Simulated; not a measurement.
**Computed properties of Co**

Co:
```xyz
2
Lattice="2.4684 0.0000 0.0000 -1.2342 2.1377 0.0000 0.0000 0.0000 4.0194" Properties=species:S:1:pos:R:3 pbc="T T T"
Co     0.0000     1.4251     1.0049
Co     1.2342     0.7126     3.0146
```
The run started spin-polarised and ended ferromagnetic.

Space group P6_3/mmc (No. 194), hcp (Mg type); conventional cell a = b = 2.468 Å, c = 4.019 Å, α = β = 90.00°, γ = 120.00°.

Method: r²SCAN in a plane-wave PAW code. Geometry: relaxed at this level of theory. Other levels are named where they apply.

**Cell and energy**

| Item | Result |
|---|---|
| Volume per atom | 10.60 Å³ |
| Density | 9.23 g/cm³ |

**Electronic structure**

| Quantity | Result |
|---|---|
| Electronic character | metallic (no gap) |
| Density of states at the Fermi level | 0.79 states/eV per atom (mean over ±0.08 eV) |

**Magnetism**

| Quantity | Result |
|---|---|
| Magnetic order | ferromagnetic |
| Net moment | 1.73 μB per atom |

**Mechanics**

| Quantity | Result |
|---|---|
| Bulk modulus (Birch–Murnaghan fit) | 229 GPa |
| Pressure derivative B′ | 5.1 |
| Elastic constants (relaxed ions, GPa) | C11 = 352, C12 = 222, C13 = 129, C33 = 400, C44 = 88.0 |
| Mechanical stability | stable (all eigenvalues of C positive) |
| Hill bulk and shear moduli | 229 and 86.3 GPa |
| Young's modulus | 230 GPa |
| Poisson's ratio | 0.33 |
| Debye temperature from the elastic constants | 465 K |

Measured values beside these (the calculation is for a static lattice, so differences also hold thermal and zero-point effects unless the basis says static lattice):

```tsv
quantity	measured	r²SCAN	basis and source
V (Å³/atom)	10.96	10.60	static lattice; 0 K; as given in K. Lejaeghere, V. Van Speybroeck, G. Van Oost et al., Critical reviews in solid state and materials sciences (2013), arXiv:1204.2733
B₀ (GPa)	193	229	static lattice; 0 K; zero-point energy and finite temperature contributions removed; as given in Vázquez-Parga, Fernández-Martínez, Viñes, J. Chem. Theory Comput. (2023), doi:10.1021/acs.jctc.3c00612
C11 (GPa)	306	352	temperature not stated; as given in Gerd Steinle-Neumann, Lars Stixrude, Ronald E. Cohen, Physical review. B, Condensed matter (1999), arXiv:cond-mat/9904431
C12 (GPa)	165	222	temperature not stated; as given in Gerd Steinle-Neumann, Lars Stixrude, Ronald E. Cohen, Physical review. B, Condensed matter (1999), arXiv:cond-mat/9904431
C13 (GPa)	102	129	temperature not stated; as given in Gerd Steinle-Neumann, Lars Stixrude, Ronald E. Cohen, Physical review. B, Condensed matter (1999), arXiv:cond-mat/9904431
C33 (GPa)	357	400	temperature not stated; as given in Gerd Steinle-Neumann, Lars Stixrude, Ronald E. Cohen, Physical review. B, Condensed matter (1999), arXiv:cond-mat/9904431
C44 (GPa)	75.0	88.0	temperature not stated; as given in Gerd Steinle-Neumann, Lars Stixrude, Ronald E. Cohen, Physical review. B, Condensed matter (1999), arXiv:cond-mat/9904431
```

The r²SCAN relaxation kept the symmetry of its start. Spin order of the final state: ferromagnetic, chosen from 5 collinear starts compared on coarse meshes (ties went to the first, and starts can fall back to one state), not a proven ground state. Textbook magnetic order: ferromagnetic. Other orbital occupations within this spin state were not tried. For itinerant 3d metals, meta-GGAs of the SCAN family and hybrids are commonly reported to give too large moments. As this level gives no gap, shear constants depend on the k-mesh and smearing (Fermi–Dirac, 0.1 eV here). Axis ratios of metals converge slowly with the k-mesh, so a and c are less sure than the volume. On the denser mesh and wider smearing of the elastic run this cell carries a stress of 0.6 GPa.

Potentials: the earlier of the program's two PAW sets. The files were generated under PBE; for other functionals the program regenerates the frozen cores, and for LDA and PBEsol the local potential too.
